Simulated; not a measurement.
# AlBH (doublet): one geometry, many settings at distance Al2–H3 = 2.606 Å

Aim: run AlBH (doublet) at one geometry under a spread of methods and options, and see what each costs and gives.

Method: the settings change from run to run; program: unnamed code, Gaussian basis.

22 further runs of the same task are left out: 4 for a known fault of the program, 13 that didn't finish, 5 set aside as unsound or not needed.

## Step 1: What is computed

The geometry derives from a PBE0/def2-TZVP stationary point (not a proven minimum). One bond is set to the value named and the two fragments are kept rigid.

3 atoms, charge 0, spin multiplicity 2.

Atoms are counted from 1 here; the program's logs count them from 0.

Bond lengths: B1–Al2 2.077 Å.

## Step 2: MP2 on ROHF/cc-pVDZ

The input, in.yaml:

```yaml
crystal:
  periodic: [false, false, false]
  atoms:
    - {symbol: B, position_ang: [0.000000, -0.119248, 1.533213]}
    - {symbol: Al, position_ang: [0.000000, 0.116357, -0.530036]}
    - {symbol: H, position_ang: [0.000000, -1.835730, -2.256474]}
basis:
  gaussian: {orbitals: cc-pVDZ}
magnetization: {spin_polarized: false, initial_magnetization: 1}
correlation: {method: mp2, electrons: outside_noble_gas}
```

Started as:

```sh
$ dft run in.yaml --threads 1 --pin off --events-out ev --progress --plain --max-ram 2393MiB
```

Standard output:

```text
Functional definition: HF
  name "HF"
  cite "Fock, Z. Phys. 61, 126 (1930) doi:10.1007/BF01340294"
  parent pbe
  exchange = exact_x
  correlation = 0
357 factors; integrals over basis functions are off by at most 7.7e-4 eV
mean field evaluation 1: about -7261.0217 eV, gradient 1.2e1 eV
mean field evaluation 2: about -7261.0355 eV, gradient 1.2e1 eV
mean field evaluation 4: about -7262.6633 eV, gradient 1.7e0 eV
mean field evaluation 8: about -7262.7273 eV, gradient 2.6e-1 eV
mean field evaluation 16: about -7262.7405 eV, gradient 2.1e-1 eV
mean field evaluation 32: about -7262.8477 eV, gradient 4.3e-6 eV
mean field evaluation 64: about -7262.7305 eV, gradient 7.5e-7 eV
mean field evaluation 96: about -7257.0082 eV, gradient 1.7e1 eV
mean field evaluation 128: about -7262.6803 eV, gradient 1.3e-2 eV
mean field evaluation 160: about -7262.7305 eV, gradient 1.6e-3 eV
mean field evaluation 192: about -7262.0817 eV, gradient 2.3e0 eV
mean field evaluation 224: about -7262.7305 eV, gradient 4.6e-6 eV
mean field -7262.84770592 eV, -266.9047302576 hartree, gradient 9.9e-8 eV, S^2 0.750000; 15 other end points of the search recorded, 0 dependent functions left out
unrestricted determinant -7264.32732881 eV, -266.9591053959 hartree, S^2 2.0360
6 core orbitals not correlated: weight in the atoms' cores, before any rotation towards them, 1.000 or more for the frozen orbitals, at most 0.000 for the correlated occupied ones
reference -7262.84770592 eV, -266.9047302576 hartree; 4, 3 occupied and 27, 28 virtual orbitals, 357 factors
second order -3.18527070 eV of doubles, -0.06545485 eV of singles
Total energy: -7266.09843148 eV, -267.0241922185 hartree
```

Wall time 0.84 s (1 thread of Arm Neoverse V2, shared host).

## Step 3: NEVPT2(5,3)/6-31G

in.yaml: that of step 2 with these lines changed.

```diff
@@ -7,4 +7,6 @@
 basis:
-  gaussian: {orbitals: cc-pVDZ}
+  gaussian: {orbitals: 6-31G}
 magnetization: {spin_polarized: false, initial_magnetization: 1}
-correlation: {method: mp2, electrons: outside_noble_gas}
+correlation: {method: sc_nevpt2, electrons: outside_noble_gas, active_space: {window: {electrons: 5, orbitals: 3}, states: [{multiplicity: 2, weights: [1, 1, 1]}], root: 2}}
+accuracy: high
+scf: {lower_state_search: off}
```

Same command.

Standard output, cut to the lines that bear on the results:

```text
Functional definition: HF
  name "HF"
  cite "Fock, Z. Phys. 61, 126 (1930) doi:10.1007/BF01340294"
  parent pbe
[...]
526 factors; integrals over basis functions are off by at most 3.2e-9 eV
[...]
mean field -7261.70710744 eV, -266.8628140365 hartree, gradient 3.3e-8 eV, S^2 0.750000; 0 other end points of the search recorded, 0 dependent functions left out
reference -7261.70710744 eV, -266.8628140365 hartree; 10, 9 occupied and 14, 15 virtual orbitals, 526 factors
state -7261.41526394 eV, -266.8520889858 hartree
state -7260.15381971 eV, -266.8057317654 hartree
state -7257.62506346 eV, -266.7128016872 hartree
state -7261.41526394 eV, -266.8520889858 hartree; corrected -7263.67014767 eV, -266.9349544346 hartree
state -7260.15381971 eV, -266.8057317654 hartree; corrected -7262.71023137 eV, -266.8996781611 hartree
state -7257.62506346 eV, -266.7128016872 hartree; corrected -7260.60798169 eV, -266.8224219103 hartree
Total energy: -7260.60798169 eV, -266.8224219103 hartree
Checks for a lower state left out: stability, starts, cluster_reference, orbital_swaps, neighbouring_geometries, increment
```

It took 0.36 s on 1 thread of Arm Neoverse V2, shared host.

From the report: 3 determinants; active occupations (of the averaged states) 1.67, 1.67, 1.67.

## Step 4: CASCI(1,7)/def2-SVP

The input, in.yaml:

```yaml
crystal:
  periodic: [false, false, false]
  atoms:
    - {symbol: B, position_ang: [0.000000, -0.119248, 1.533213]}
    - {symbol: Al, position_ang: [0.000000, 0.116357, -0.530036]}
    - {symbol: H, position_ang: [0.000000, -1.835730, -2.256474]}
basis:
  gaussian: {orbitals: def2-SVP, fitting: {mean_field: def2-universal-jkfit}}
magnetization: {spin_polarized: false, initial_magnetization: 1}
correlation: {active_space: {window: {electrons: 1, orbitals: 7}, fixed_orbitals: true}}
accuracy: high
scf: {lower_state_search: off}
```

Launched as before.

Standard output:

```text
Functional definition: HF
  name "HF"
  cite "Fock, Z. Phys. 61, 126 (1930) doi:10.1007/BF01340294"
  parent pbe
  exchange = exact_x
  correlation = 0
these checks for a lower state are left out or cut short: stability, starts, cluster_reference, orbital_swaps, neighbouring_geometries, increment
221 factors; integrals over basis functions are off by at most 5.5e-1 eV
mean field evaluation 1: about -7258.0759 eV, gradient 1.2e1 eV
mean field evaluation 2: about -7259.2943 eV, gradient 7.8e0 eV
mean field evaluation 4: about -7259.6912 eV, gradient 1.0e0 eV
mean field evaluation 8: about -7259.7079 eV, gradient 2.1e-8 eV
mean field -7259.70793545 eV, -266.7893458209 hartree, gradient 2.1e-8 eV, S^2 0.750000; 0 other end points of the search recorded, 0 dependent functions left out
reference -7259.70793545 eV, -266.7893458209 hartree; 10, 9 occupied and 27, 28 virtual orbitals, 221 factors
state -7259.70793545 eV, -266.7893458209 hartree
Total energy: -7259.70793545 eV, -266.7893458209 hartree
Checks for a lower state left out: stability, starts, cluster_reference, orbital_swaps, neighbouring_geometries, increment
```

It took 0.09 s on 1 thread of Arm Neoverse V2, shared host.

From the report: 2 determinants; active occupations 1.00, 0.00, 0.00, 0.00, 0.00, 0.00, 0.00. With so small a space the active step adds no correlation: the energy is the mean field's.

## Step 5: HF/6-31G

The input, in.yaml:

```yaml
crystal:
  periodic: [false, false, false]
  atoms:
    - {symbol: B, position_ang: [0.000000, -0.119248, 1.533213]}
    - {symbol: Al, position_ang: [0.000000, 0.116357, -0.530036]}
    - {symbol: H, position_ang: [0.000000, -1.835730, -2.256474]}
basis:
  gaussian: {orbitals: 6-31G, fitting: {mean_field: def2-universal-jkfit}}
magnetization: {spin_polarized: true, initial_magnetization: 1}
hamiltonian: {xc: hf}
output: {forces: true, orbitals: {seedname: orbitals}}
```

Same command.

Standard output, cut to the lines that bear on the results:

```text
Functional definition: HF
  name "HF"
  cite "Fock, Z. Phys. 61, 126 (1930) doi:10.1007/BF01340294"
  parent pbe
[...]
221 factors; integrals over basis functions are off by at most 1.5e-1 eV
[...]
mean field -7263.31007358 eV, -266.9217219556 hartree, gradient 6.4e-6 eV, S^2 2.025801; 9 other end points of the search recorded, 0 dependent functions left out
[...]
reference -7263.31007358 eV, -266.9217219556 hartree; 10, 9 occupied and 14, 15 virtual orbitals, 221 factors
Total energy: -7263.31007358 eV, -266.9217219556 hartree
Atom 0 at     0.000000    -0.119248     1.533213 Å, force     0.000000    -0.204761     0.937415 eV/Å
Atom 1 at     0.000000     0.116357    -0.530036 Å, force    -0.000000    -0.317151    -1.502277 eV/Å
Atom 2 at     0.000000    -1.835730    -2.256474 Å, force     0.000000     0.521912     0.564862 eV/Å
Dipole moment:     0.000000     0.236702     0.082676 e Å
```

Wall time 0.48 s (1 thread of Arm Neoverse V2, shared host).

From the report: ⟨S²⟩ of the determinant 2.026 (pure doublet: 0.75). The determinant is far from a pure spin state, so its energy mixes those of several spin states (harmless only where they are near-degenerate, as at dissociation).

## Step 6: BCCD on UHF/6-31G

The input, in.yaml:

```yaml
crystal:
  periodic: [false, false, false]
  atoms:
    - {symbol: B, position_ang: [0.000000, -0.119248, 1.533213]}
    - {symbol: Al, position_ang: [0.000000, 0.116357, -0.530036]}
    - {symbol: H, position_ang: [0.000000, -1.835730, -2.256474]}
basis:
  gaussian: {orbitals: 6-31G}
magnetization: {spin_polarized: true, initial_magnetization: 1}
correlation: {method: bccd, electrons: valence}
```

The command is unchanged.

Standard output, cut to the lines that bear on the results:

```text
Functional definition: HF
  name "HF"
  cite "Fock, Z. Phys. 61, 126 (1930) doi:10.1007/BF01340294"
  parent pbe
[...]
296 factors; integrals over basis functions are off by at most 1.6e-4 eV
[...]
mean field -7263.31018182 eV, -266.9217259334 hartree, gradient 3.6e-6 eV, S^2 2.025969; 19 other end points of the search recorded, 0 dependent functions left out
determinant -7263.31018182 eV, -266.9217259334 hartree, with singles and doubles -7265.46434656 eV, -267.0008900275 hartree
determinant -7263.09425554 eV, -266.9137907891 hartree, with singles and doubles -7265.34648473 eV, -266.9965586853 hartree
determinant -7262.95258094 eV, -266.9085843434 hartree, with singles and doubles -7265.25127031 eV, -266.9930596197 hartree
determinant -7262.92194980 eV, -266.9074586697 hartree, with singles and doubles -7265.35783047 eV, -266.9969756333 hartree
[...]
determinant -7262.95258094 eV, -266.9085843434 hartree, with singles and doubles -7265.33981074 eV, -266.9963134206 hartree
determinant -7262.92194980 eV, -266.9074586697 hartree, with singles and doubles -7265.48657297 eV, -267.0017068330 hartree
determinant -7262.54899438 eV, -266.8937528109 hartree, with singles and doubles -7265.43423283 eV, -266.9997833682 hartree
6 core orbitals not correlated: weight in the atoms' cores, before any rotation towards them, 1.000 or more for the frozen orbitals, at most 0.000 for the correlated occupied ones
reference -7263.31018182 eV, -266.9217259334 hartree; 4, 3 occupied and 14, 15 virtual orbitals, 296 factors
second order -1.16890168 eV of doubles, -0.00000000 eV of singles
cycle   1  -2.36541976 eV  change   -1.3e-1 eV  update   7.3e-2
[...]
cycle  30  -2.22566151 eV  change    1.5e-6 eV  update   3.4e-6
WARN: the results are in doubt because among natural orbitals full CI differs from the method by -0.175 eV
Total energy: -7265.53584333 eV, -267.0035174853 hartree
In doubt: among natural orbitals full CI differs from the method by -0.175 eV
```

Wall time 2.4 s (1 thread of Arm Neoverse V2, shared host).

From the report: ⟨S²⟩ of the determinant 2.026 (pure doublet: 0.75); correlation -2.2257 eV; largest double amplitude 0.17. The determinant is far from a pure spin state, so its energy mixes those of several spin states (harmless only where they are near-degenerate, as at dissociation). The program marks this result as in doubt; its last lines say why.

## Step 7: CASSCF(3,5)/6-31G

in.yaml: that of step 6 with these lines changed.

```diff
@@ -8,3 +8,3 @@
   gaussian: {orbitals: 6-31G}
-magnetization: {spin_polarized: true, initial_magnetization: 1}
-correlation: {method: bccd, electrons: valence}
+magnetization: {spin_polarized: false, initial_magnetization: 1}
+correlation: {active_space: {window: {electrons: 3, orbitals: 5}}}
```

The command is unchanged.

Standard output, cut to the lines that bear on the results:

```text
Functional definition: HF
  name "HF"
  cite "Fock, Z. Phys. 61, 126 (1930) doi:10.1007/BF01340294"
  parent pbe
[...]
296 factors; integrals over basis functions are off by at most 1.6e-4 eV
[...]
mean field -7261.88872473 eV, -266.8694883490 hartree, gradient 2.2e-6 eV, S^2 0.750000; 14 other end points of the search recorded, 0 dependent functions left out
reference -7261.88872473 eV, -266.8694883490 hartree; 10, 9 occupied and 14, 15 virtual orbitals, 296 factors
state -7263.20007824 eV, -266.9176797016 hartree
Total energy: -7263.20007824 eV, -266.9176797016 hartree
```

Wall time 1.2 s (1 thread of Arm Neoverse V2, shared host).

From the report: 50 determinants; active occupations 1.62, 0.99, 0.37, 0.01, 0.01.

## Step 8: The runs in one table

Where basis and cores are those of an earlier FCI/6-31G run (-7265.8743 eV), and the state is the same kind, the miss against it is given. † marks a result that the program doubts.

```csv
level,correlated,functions,energy (eV),from FCI (meV),time
MP2 on ROHF/cc-pVDZ,outside noble gas,37,-7266.0984,,0.84 s
"NEVPT2(5,3)/6-31G (excited root 2 of an average)",outside noble gas,24,-7260.6080,,0.36 s
"CASCI(1,7)/def2-SVP",,37,-7259.7079,,0.09 s
HF/6-31G,,24,-7263.3101,2564.3,0.48 s
BCCD on UHF/6-31G †,valence,24,-7265.5358,338.5,2.4 s
"CASSCF(3,5)/6-31G",,24,-7263.2001,2674.3,1.2 s
```

## Step 9: Outcome

| quantity | value |
| --- | --- |
| runs | 6 |
| quickest | CASCI(1,7)/def2-SVP, 0.09 s |
| slowest | BCCD on UHF/6-31G †, 2.4 s |

**Reading.** Total energies in different bases, with other cores or another treatment of relativity can't be set against each other. BCCD on UHF/6-31G † took 26 times as long as CASCI(1,7)/def2-SVP; the jobs differ in more than the method. Hartree-Fock, CASSCF and CASCI lack dynamic correlation by design.
